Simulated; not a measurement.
**AlO2 (quartet): wB97M-V, B2PLYP, RPA-PBE over vertical spin and charge gaps and displaced geometries, cc-pVDZ**

Aim: run AlO2 (quartet) with these functionals over vertical spin and charge gaps and displaced geometries, and hold them against the top wave-function level at the same points.

Method: cc-pVDZ, all electrons in the functionals, frozen cores in the correlation of double hybrids and RPA; program: unnamed code, Gaussian basis.

Plan: wB97M-V, B2PLYP, RPA-PBE, at charge 0, quartet; charge 0, doublet; charge 0, sextet; charge 1, triplet; charge 1, quintet; displaced geometry v1; displaced geometry v2.

41 further runs of the same task are left out: 16 for a known fault of the program, 14 that didn't finish, 11 set aside as unsound or not needed. Runs told in other sessions of the task aren't counted.

### 1 The system

The geometry is a PBE0/def2-TZVP stationary point (not a proven minimum).

3 atoms, charge 0, spin multiplicity 4.

Atoms are counted from 1 here; the program's logs count them from 0.

Bond lengths: Al1–O2 1.756 Å, Al1–O3 1.756 Å. Angles: O2–Al1–O3 110.8°.

No dispersion term is added; wB97M-V holds VV10 nonlocal correlation.

The geometry shown and the zero of energy belong to the point charge 0, quartet. The yardstick, UCCSDT(Q), and other wave-function levels (R restricted, U unrestricted, valence and pair active spaces) come from earlier runs.

### 2 wB97M-V, charge 0, quartet

in.yaml

```yaml
crystal:
  periodic: [false, false, false]
  atoms:
    - {symbol: Al, position_ang: [0.000000, -0.540753, 0.000000]}
    - {symbol: O, position_ang: [0.000000, 0.455965, -1.445843]}
    - {symbol: O, position_ang: [0.000000, 0.455965, 1.445843]}
basis:
  gaussian: {orbitals: cc-pVDZ}
magnetization: {spin_polarized: true, initial_magnetization: 3}
hamiltonian: {xc: {name: wB97M-V}}
output: {orbitals: {seedname: orbitals}}
```

Launch:

```console
> dft run in.yaml --threads 1 --pin off --events-out ev --progress --plain --max-ram 2393MiB
```

The log of the run, shortened:

```text
Functional definition: wB97M-V
  name "wB97M-V"
  cite "Mardirossian & Head-Gordon, J. Chem. Phys. 144, 214110 (2016) doi:10.1063/1.4952647"
  cite "Becke, J. Chem. Phys. 107, 8554 (1997) doi:10.1063/1.475007"
  cite "Vydrov & Van Voorhis, J. Chem. Phys. 133, 244103 (2010) doi:10.1063/1.3521275"
  # Of w^i u^j: cxij and so on, Table III.
[...]
  gx(w, u) = 1 - cx + cx01*u + cx10*w
  gss(w, u) = css00 + css04*u^4 + css10*w + css20*w^2 + css43*w^4*u^3
  gos(w, u) = cos00 + cos10*w + (cos20 + cos21*u)*w^2 + (cos60 + cos61*u)*w^6
[...]
      + integral(e_c_pw_mod_opposite_spin*gos(b97_w_opposite, b97_u_opposite)) + vv10(b, c)
436 factors; integrals over basis functions are off by at most 3.2e-4 eV
116 factors; integrals over basis functions are off by at most 9.4e-6 eV
[...]
mean field -10685.85491100 eV, -392.6979248468 hartree, gradient 1.6e-6 eV, S^2 3.758443; 6 other end points of the search recorded, 0 dependent functions left out
reference -10685.85495015 eV, -392.6979262852 hartree; 16, 13 occupied and 30, 33 virtual orbitals, 436 factors
Total energy: -10685.85495015 eV, -392.6979262852 hartree
```

It took 28 s on 1 thread of Arm Neoverse V1, shared host.

From the report: ⟨S²⟩ of the determinant 3.758 (pure quartet: 3.75).

### 3 wB97M-V, charge 0, doublet

Edit in.yaml of step 2 so:

```diff
@@ -8,4 +8,4 @@
   gaussian: {orbitals: cc-pVDZ}
-magnetization: {spin_polarized: true, initial_magnetization: 3}
+magnetization: {spin_polarized: true, initial_magnetization: 1}
 hamiltonian: {xc: {name: wB97M-V}}
-output: {orbitals: {seedname: orbitals}}
+output: {forces: true, orbitals: {seedname: orbitals}}
```

Launched as before.

The log of the run, shortened:

```text
Functional definition: wB97M-V
  name "wB97M-V"
  cite "Mardirossian & Head-Gordon, J. Chem. Phys. 144, 214110 (2016) doi:10.1063/1.4952647"
  cite "Becke, J. Chem. Phys. 107, 8554 (1997) doi:10.1063/1.475007"
  cite "Vydrov & Van Voorhis, J. Chem. Phys. 133, 244103 (2010) doi:10.1063/1.3521275"
  # Of w^i u^j: cxij and so on, Table III.
[...]
  gx(w, u) = 1 - cx + cx01*u + cx10*w
  gss(w, u) = css00 + css04*u^4 + css10*w + css20*w^2 + css43*w^4*u^3
  gos(w, u) = cos00 + cos10*w + (cos20 + cos21*u)*w^2 + (cos60 + cos61*u)*w^6
[...]
      + integral(e_c_pw_mod_opposite_spin*gos(b97_w_opposite, b97_u_opposite)) + vv10(b, c)
436 factors; integrals over basis functions are off by at most 3.2e-4 eV
116 factors; integrals over basis functions are off by at most 9.4e-6 eV
[...]
mean field -10686.49862367 eV, -392.7215808511 hartree, gradient 5.9e-6 eV, S^2 1.248161; 5 other end points of the search recorded, 0 dependent functions left out
[...]
reference -10686.49866402 eV, -392.7215823337 hartree; 15, 14 occupied and 31, 32 virtual orbitals, 436 factors
Total energy: -10686.49866402 eV, -392.7215823337 hartree
Atom 0 at     0.000000    -0.540753     0.000000 Å, force    -0.000000     2.002144     0.000000 eV/Å
Atom 1 at     0.000000     0.455965    -1.445843 Å, force     0.000000    -1.001072     0.415855 eV/Å
Atom 2 at     0.000000     0.455965     1.445843 Å, force     0.000000    -1.001072    -0.415855 eV/Å
Dipole moment:    -0.000000    -0.755170    -0.000000 e Å
```

It took 22 s on 1 thread of Arm Neoverse V1, shared host.

From the report: ⟨S²⟩ of the determinant 1.248 (pure doublet: 0.75).

From charge 0, quartet: -643.7 meV.

### 4 wB97M-V, charge 0, sextet

Edit in.yaml of step 3 so:

```diff
@@ -8,4 +8,4 @@
   gaussian: {orbitals: cc-pVDZ}
-magnetization: {spin_polarized: true, initial_magnetization: 1}
+magnetization: {spin_polarized: true, initial_magnetization: 5}
 hamiltonian: {xc: {name: wB97M-V}}
-output: {forces: true, orbitals: {seedname: orbitals}}
+output: {orbitals: {seedname: orbitals}}
```

Launched as before.

The log of the run, shortened:

```text
Functional definition: wB97M-V
  name "wB97M-V"
  cite "Mardirossian & Head-Gordon, J. Chem. Phys. 144, 214110 (2016) doi:10.1063/1.4952647"
  cite "Becke, J. Chem. Phys. 107, 8554 (1997) doi:10.1063/1.475007"
  cite "Vydrov & Van Voorhis, J. Chem. Phys. 133, 244103 (2010) doi:10.1063/1.3521275"
  # Of w^i u^j: cxij and so on, Table III.
[...]
  gx(w, u) = 1 - cx + cx01*u + cx10*w
  gss(w, u) = css00 + css04*u^4 + css10*w + css20*w^2 + css43*w^4*u^3
  gos(w, u) = cos00 + cos10*w + (cos20 + cos21*u)*w^2 + (cos60 + cos61*u)*w^6
[...]
      + integral(e_c_pw_mod_opposite_spin*gos(b97_w_opposite, b97_u_opposite)) + vv10(b, c)
436 factors; integrals over basis functions are off by at most 3.2e-4 eV
116 factors; integrals over basis functions are off by at most 9.4e-6 eV
[...]
mean field -10679.74416823 eV, -392.4733591919 hartree, gradient 9.0e-6 eV, S^2 8.771531; 4 other end points of the search recorded, 0 dependent functions left out
reference -10679.74420441 eV, -392.4733605215 hartree; 17, 12 occupied and 29, 34 virtual orbitals, 436 factors
Total energy: -10679.74420441 eV, -392.4733605215 hartree
```

Wall time 12 s (1 thread of Arm Neoverse V1, shared host).

From the report: ⟨S²⟩ of the determinant 8.772 (pure sextet: 8.75).

From charge 0, quartet: +6110.7 meV.

### 5 wB97M-V, charge 1, triplet

Edit in.yaml of step 4 so:

```diff
@@ -8,4 +8,5 @@
   gaussian: {orbitals: cc-pVDZ}
-magnetization: {spin_polarized: true, initial_magnetization: 5}
+total_charge: 1
+magnetization: {spin_polarized: true, initial_magnetization: 2}
 hamiltonian: {xc: {name: wB97M-V}}
-output: {orbitals: {seedname: orbitals}}
+output: {forces: true, orbitals: {seedname: orbitals}}
```

Same command.

The log of the run, shortened:

```text
Functional definition: wB97M-V
  name "wB97M-V"
  cite "Mardirossian & Head-Gordon, J. Chem. Phys. 144, 214110 (2016) doi:10.1063/1.4952647"
  cite "Becke, J. Chem. Phys. 107, 8554 (1997) doi:10.1063/1.475007"
  cite "Vydrov & Van Voorhis, J. Chem. Phys. 133, 244103 (2010) doi:10.1063/1.3521275"
  # Of w^i u^j: cxij and so on, Table III.
[...]
  gx(w, u) = 1 - cx + cx01*u + cx10*w
  gss(w, u) = css00 + css04*u^4 + css10*w + css20*w^2 + css43*w^4*u^3
  gos(w, u) = cos00 + cos10*w + (cos20 + cos21*u)*w^2 + (cos60 + cos61*u)*w^6
[...]
      + integral(e_c_pw_mod_opposite_spin*gos(b97_w_opposite, b97_u_opposite)) + vv10(b, c)
436 factors; integrals over basis functions are off by at most 3.2e-4 eV
116 factors; integrals over basis functions are off by at most 9.4e-6 eV
[...]
mean field -10676.70134701 eV, -392.3615375746 hartree, gradient 1.3e-8 eV, S^2 2.016300; 6 other end points of the search recorded, 0 dependent functions left out
[...]
reference -10676.70138868 eV, -392.3615391058 hartree; 15, 13 occupied and 31, 33 virtual orbitals, 436 factors
Total energy: -10676.70138868 eV, -392.3615391058 hartree
Atom 0 at     0.000000    -0.540753     0.000000 Å, force    -0.000000     1.381836    -0.000000 eV/Å
Atom 1 at     0.000000     0.455965    -1.445843 Å, force     0.000000    -0.690918    -0.346832 eV/Å
Atom 2 at     0.000000     0.455965     1.445843 Å, force    -0.000000    -0.690918     0.346832 eV/Å
Dipole moment:    -0.000000    -1.240708     0.000000 e Å
```

It took 45 s on 1 thread of Arm Neoverse V1, shared host.

From the report: ⟨S²⟩ of the determinant 2.016 (pure triplet: 2.00).

From charge 0, quartet: +9153.6 meV.

### 6 wB97M-V, charge 1, quintet

Edit in.yaml of step 5 so:

```diff
@@ -9,3 +9,3 @@
 total_charge: 1
-magnetization: {spin_polarized: true, initial_magnetization: 2}
+magnetization: {spin_polarized: true, initial_magnetization: 4}
 hamiltonian: {xc: {name: wB97M-V}}
```

Same command.

The log of the run, shortened:

```text
Functional definition: wB97M-V
  name "wB97M-V"
  cite "Mardirossian & Head-Gordon, J. Chem. Phys. 144, 214110 (2016) doi:10.1063/1.4952647"
  cite "Becke, J. Chem. Phys. 107, 8554 (1997) doi:10.1063/1.475007"
  cite "Vydrov & Van Voorhis, J. Chem. Phys. 133, 244103 (2010) doi:10.1063/1.3521275"
  # Of w^i u^j: cxij and so on, Table III.
[...]
  gx(w, u) = 1 - cx + cx01*u + cx10*w
  gss(w, u) = css00 + css04*u^4 + css10*w + css20*w^2 + css43*w^4*u^3
  gos(w, u) = cos00 + cos10*w + (cos20 + cos21*u)*w^2 + (cos60 + cos61*u)*w^6
[...]
      + integral(e_c_pw_mod_opposite_spin*gos(b97_w_opposite, b97_u_opposite)) + vv10(b, c)
436 factors; integrals over basis functions are off by at most 3.2e-4 eV
116 factors; integrals over basis functions are off by at most 9.4e-6 eV
[...]
mean field -10674.25919908 eV, -392.2717902935 hartree, gradient 4.0e-6 eV, S^2 6.025807; 4 other end points of the search recorded, 0 dependent functions left out
[...]
reference -10674.25923589 eV, -392.2717916462 hartree; 16, 12 occupied and 30, 34 virtual orbitals, 436 factors
Total energy: -10674.25923589 eV, -392.2717916462 hartree
Atom 0 at     0.000000    -0.540753     0.000000 Å, force    -0.000000    -4.403852    -0.000000 eV/Å
Atom 1 at     0.000000     0.455965    -1.445843 Å, force     0.000000     2.201926    -1.928257 eV/Å
Atom 2 at     0.000000     0.455965     1.445843 Å, force     0.000000     2.201926     1.928257 eV/Å
Dipole moment:    -0.000000    -0.426289     0.000000 e Å
```

Wall time 15 s (1 thread of Arm Neoverse V1, shared host).

From the report: ⟨S²⟩ of the determinant 6.026 (pure quintet: 6.00).

From charge 0, quartet: +11595.7 meV.

### 7 wB97M-V, displaced geometry v1

in.yaml

```yaml
crystal:
  periodic: [false, false, false]
  atoms:
    - {symbol: Al, position_ang: [-0.012559, -0.548084, 0.017610]}
    - {symbol: O, position_ang: [-0.013392, 0.432492, -1.439386]}
    - {symbol: O, position_ang: [0.034572, 0.491802, 1.409687]}
basis:
  gaussian: {orbitals: cc-pVDZ}
magnetization: {spin_polarized: true, initial_magnetization: 3}
hamiltonian: {xc: {name: wB97M-V}}
output: {orbitals: {seedname: orbitals}}
```

Same command.

The log of the run, shortened:

```text
Functional definition: wB97M-V
  name "wB97M-V"
  cite "Mardirossian & Head-Gordon, J. Chem. Phys. 144, 214110 (2016) doi:10.1063/1.4952647"
  cite "Becke, J. Chem. Phys. 107, 8554 (1997) doi:10.1063/1.475007"
  cite "Vydrov & Van Voorhis, J. Chem. Phys. 133, 244103 (2010) doi:10.1063/1.3521275"
  # Of w^i u^j: cxij and so on, Table III.
[...]
  gx(w, u) = 1 - cx + cx01*u + cx10*w
  gss(w, u) = css00 + css04*u^4 + css10*w + css20*w^2 + css43*w^4*u^3
  gos(w, u) = cos00 + cos10*w + (cos20 + cos21*u)*w^2 + (cos60 + cos61*u)*w^6
[...]
      + integral(e_c_pw_mod_opposite_spin*gos(b97_w_opposite, b97_u_opposite)) + vv10(b, c)
436 factors; integrals over basis functions are off by at most 4.1e-4 eV
116 factors; integrals over basis functions are off by at most 9.3e-6 eV
[...]
mean field -10685.83334033 eV, -392.6971321391 hartree, gradient 9.3e-6 eV, S^2 3.758505; 8 other end points of the search recorded, 0 dependent functions left out
reference -10685.83337947 eV, -392.6971335776 hartree; 16, 13 occupied and 30, 33 virtual orbitals, 436 factors
Total energy: -10685.83337947 eV, -392.6971335776 hartree
```

It took 29 s on 1 thread of Arm Neoverse V1, shared host.

From the report: ⟨S²⟩ of the determinant 3.759 (pure quartet: 3.75).

From charge 0, quartet: +21.6 meV.

### 8 wB97M-V, displaced geometry v2

in.yaml

```yaml
crystal:
  periodic: [false, false, false]
  atoms:
    - {symbol: Al, position_ang: [0.068665, -0.536500, -0.004071]}
    - {symbol: O, position_ang: [-0.096209, 0.468591, -1.438320]}
    - {symbol: O, position_ang: [-0.019589, 0.436168, 1.445186]}
basis:
  gaussian: {orbitals: cc-pVDZ}
magnetization: {spin_polarized: true, initial_magnetization: 3}
hamiltonian: {xc: {name: wB97M-V}}
output: {orbitals: {seedname: orbitals}}
```

The command is unchanged.

The log of the run, shortened:

```text
Functional definition: wB97M-V
  name "wB97M-V"
  cite "Mardirossian & Head-Gordon, J. Chem. Phys. 144, 214110 (2016) doi:10.1063/1.4952647"
  cite "Becke, J. Chem. Phys. 107, 8554 (1997) doi:10.1063/1.475007"
  cite "Vydrov & Van Voorhis, J. Chem. Phys. 133, 244103 (2010) doi:10.1063/1.3521275"
  # Of w^i u^j: cxij and so on, Table III.
[...]
  gx(w, u) = 1 - cx + cx01*u + cx10*w
  gss(w, u) = css00 + css04*u^4 + css10*w + css20*w^2 + css43*w^4*u^3
  gos(w, u) = cos00 + cos10*w + (cos20 + cos21*u)*w^2 + (cos60 + cos61*u)*w^6
[...]
      + integral(e_c_pw_mod_opposite_spin*gos(b97_w_opposite, b97_u_opposite)) + vv10(b, c)
436 factors; integrals over basis functions are off by at most 4.1e-4 eV
116 factors; integrals over basis functions are off by at most 9.4e-6 eV
[...]
mean field -10685.84869255 eV, -392.6976963227 hartree, gradient 8.0e-6 eV, S^2 3.758422; 8 other end points of the search recorded, 0 dependent functions left out
reference -10685.84873170 eV, -392.6976977614 hartree; 16, 13 occupied and 30, 33 virtual orbitals, 436 factors
Total energy: -10685.84873170 eV, -392.6976977614 hartree
```

Wall time 30 s (1 thread of Arm Neoverse V1, shared host).

From the report: ⟨S²⟩ of the determinant 3.758 (pure quartet: 3.75).

From charge 0, quartet: +6.2 meV.

### 9 B2PLYP, charge 0, quartet

in.yaml

```yaml
crystal:
  periodic: [false, false, false]
  atoms:
    - {symbol: Al, position_ang: [0.000000, -0.540753, 0.000000]}
    - {symbol: O, position_ang: [0.000000, 0.455965, -1.445843]}
    - {symbol: O, position_ang: [0.000000, 0.455965, 1.445843]}
basis:
  gaussian: {orbitals: cc-pVDZ}
magnetization: {spin_polarized: true, initial_magnetization: 3}
hamiltonian: {xc: {name: B2PLYP}}
correlation: {electrons: outside_noble_gas}
```

The command is unchanged.

The log of the run, shortened:

```text
Functional definition: B2PLYP
  name "B2PLYP"
  cite "Grimme, J. Chem. Phys. 124, 034108 (2006) doi:10.1063/1.2148954"
  cite "Becke, Phys. Rev. A 38, 3098 (1988) doi:10.1103/PhysRevA.38.3098"
  cite "Lee, Yang & Parr, Phys. Rev. B 37, 785 (1988) doi:10.1103/PhysRevB.37.785"
[...]
436 factors; integrals over basis functions are off by at most 3.2e-4 eV
[...]
mean field -10677.93764125 eV, -392.4069705499 hartree, gradient 2.4e-6 eV, S^2 3.760289; 8 other end points of the search recorded, 0 dependent functions left out
7 core orbitals not correlated: weight in the atoms' cores, before any rotation towards them, 1.000 or more for the frozen orbitals, at most 0.000 for the correlated occupied ones
reference -10677.93775994 eV, -392.4069749117 hartree; 9, 6 occupied and 30, 33 virtual orbitals, 436 factors
second order -10.58665085 eV of doubles, -0.00000000 eV of singles
Total energy: -10680.79615567 eV, -392.5120190173 hartree
```

Run time: 9.5 s. Hardware: 1 thread of Arm Neoverse V1, shared host.

From the report: ⟨S²⟩ of the determinant 3.760 (pure quartet: 3.75).

### 10 B2PLYP, charge 0, doublet

Edit in.yaml of step 9 so:

```diff
@@ -8,3 +8,3 @@
   gaussian: {orbitals: cc-pVDZ}
-magnetization: {spin_polarized: true, initial_magnetization: 3}
+magnetization: {spin_polarized: true, initial_magnetization: 1}
 hamiltonian: {xc: {name: B2PLYP}}
```

Same command.

The log of the run, shortened:

```text
Functional definition: B2PLYP
  name "B2PLYP"
  cite "Grimme, J. Chem. Phys. 124, 034108 (2006) doi:10.1063/1.2148954"
  cite "Becke, Phys. Rev. A 38, 3098 (1988) doi:10.1103/PhysRevA.38.3098"
  cite "Lee, Yang & Parr, Phys. Rev. B 37, 785 (1988) doi:10.1103/PhysRevB.37.785"
[...]
436 factors; integrals over basis functions are off by at most 3.2e-4 eV
[...]
mean field -10678.28454340 eV, -392.4197189686 hartree, gradient 5.5e-6 eV, S^2 1.535572; 9 other end points of the search recorded, 0 dependent functions left out
7 core orbitals not correlated: weight in the atoms' cores, before any rotation towards them, 1.000 or more for the frozen orbitals, at most 0.000 for the correlated occupied ones
reference -10678.28466387 eV, -392.4197233958 hartree; 8, 7 occupied and 31, 32 virtual orbitals, 436 factors
second order -11.31900489 eV of doubles, -0.00000000 eV of singles
Total energy: -10681.34079519 eV, -392.5320341504 hartree
```

It took 8 s on 1 thread of Arm Neoverse V1, shared host.

From the report: ⟨S²⟩ of the determinant 1.536 (pure doublet: 0.75). The determinant of B2PLYP (⟨S²⟩ 1.54) is far from a pure spin state, so its energy mixes those of several spin states; that is harmless only where they are near-degenerate.

From charge 0, quartet: -544.6 meV.

### 11 B2PLYP, charge 0, sextet

Edit in.yaml of step 10 so:

```diff
@@ -8,3 +8,3 @@
   gaussian: {orbitals: cc-pVDZ}
-magnetization: {spin_polarized: true, initial_magnetization: 1}
+magnetization: {spin_polarized: true, initial_magnetization: 5}
 hamiltonian: {xc: {name: B2PLYP}}
```

The command is unchanged.

The log of the run, shortened:

```text
Functional definition: B2PLYP
  name "B2PLYP"
  cite "Grimme, J. Chem. Phys. 124, 034108 (2006) doi:10.1063/1.2148954"
  cite "Becke, Phys. Rev. A 38, 3098 (1988) doi:10.1103/PhysRevA.38.3098"
  cite "Lee, Yang & Parr, Phys. Rev. B 37, 785 (1988) doi:10.1103/PhysRevB.37.785"
[...]
436 factors; integrals over basis functions are off by at most 3.2e-4 eV
[...]
mean field -10672.30405220 eV, -392.1999399707 hartree, gradient 6.7e-6 eV, S^2 8.791406; 6 other end points of the search recorded, 0 dependent functions left out
7 core orbitals not correlated: weight in the atoms' cores, before any rotation towards them, 1.000 or more for the frozen orbitals, at most 0.000 for the correlated occupied ones
reference -10672.30417998 eV, -392.1999446668 hartree; 10, 5 occupied and 29, 34 virtual orbitals, 436 factors
second order -10.13234186 eV of doubles, -0.00000000 eV of singles
Total energy: -10675.03991228 eV, -392.3004809745 hartree
```

Wall time 4.9 s (1 thread of Arm Neoverse V1, shared host).

From the report: ⟨S²⟩ of the determinant 8.791 (pure sextet: 8.75).

From charge 0, quartet: +5756.2 meV.

### 12 B2PLYP, charge 1, triplet

Edit in.yaml of step 11 so:

```diff
@@ -8,3 +8,4 @@
   gaussian: {orbitals: cc-pVDZ}
-magnetization: {spin_polarized: true, initial_magnetization: 5}
+total_charge: 1
+magnetization: {spin_polarized: true, initial_magnetization: 2}
 hamiltonian: {xc: {name: B2PLYP}}
```

Same command.

The log of the run, shortened:

```text
Functional definition: B2PLYP
  name "B2PLYP"
  cite "Grimme, J. Chem. Phys. 124, 034108 (2006) doi:10.1063/1.2148954"
  cite "Becke, Phys. Rev. A 38, 3098 (1988) doi:10.1103/PhysRevA.38.3098"
  cite "Lee, Yang & Parr, Phys. Rev. B 37, 785 (1988) doi:10.1103/PhysRevB.37.785"
[...]
436 factors; integrals over basis functions are off by at most 3.2e-4 eV
[...]
mean field -10668.57969634 eV, -392.0630724174 hartree, gradient 1.0e-8 eV, S^2 2.026384; 10 other end points of the search recorded, 0 dependent functions left out
7 core orbitals not correlated: weight in the atoms' cores, before any rotation towards them, 1.000 or more for the frozen orbitals, at most 0.000 for the correlated occupied ones
reference -10668.57981305 eV, -392.0630767064 hartree; 8, 6 occupied and 31, 33 virtual orbitals, 436 factors
second order -11.38177655 eV of doubles, -0.00000000 eV of singles
Total energy: -10671.65289272 eV, -392.1760103011 hartree
```

Run time: 17 s. Hardware: 1 thread of Arm Neoverse V1, shared host.

From the report: ⟨S²⟩ of the determinant 2.026 (pure triplet: 2.00).

From charge 0, quartet: +9143.3 meV.

### 13 B2PLYP, charge 1, quintet

Edit in.yaml of step 12 so:

```diff
@@ -9,3 +9,3 @@
 total_charge: 1
-magnetization: {spin_polarized: true, initial_magnetization: 2}
+magnetization: {spin_polarized: true, initial_magnetization: 4}
 hamiltonian: {xc: {name: B2PLYP}}
```

The command is unchanged.

The log of the run, shortened:

```text
Functional definition: B2PLYP
  name "B2PLYP"
  cite "Grimme, J. Chem. Phys. 124, 034108 (2006) doi:10.1063/1.2148954"
  cite "Becke, Phys. Rev. A 38, 3098 (1988) doi:10.1103/PhysRevA.38.3098"
  cite "Lee, Yang & Parr, Phys. Rev. B 37, 785 (1988) doi:10.1103/PhysRevB.37.785"
[...]
436 factors; integrals over basis functions are off by at most 3.2e-4 eV
[...]
mean field -10666.62101463 eV, -391.9910921924 hartree, gradient 2.2e-6 eV, S^2 6.047419; 6 other end points of the search recorded, 0 dependent functions left out
7 core orbitals not correlated: weight in the atoms' cores, before any rotation towards them, 1.000 or more for the frozen orbitals, at most 0.000 for the correlated occupied ones
reference -10666.62113166 eV, -391.9910964930 hartree; 9, 5 occupied and 30, 34 virtual orbitals, 436 factors
second order -10.15437648 eV of doubles, -0.00000000 eV of singles
Total energy: -10669.36281331 eV, -392.0918514352 hartree
```

Wall time 6 s (1 thread of Arm Neoverse V1, shared host).

From the report: ⟨S²⟩ of the determinant 6.047 (pure quintet: 6.00).

From charge 0, quartet: +11433.3 meV.

[end of part 1 of 2]
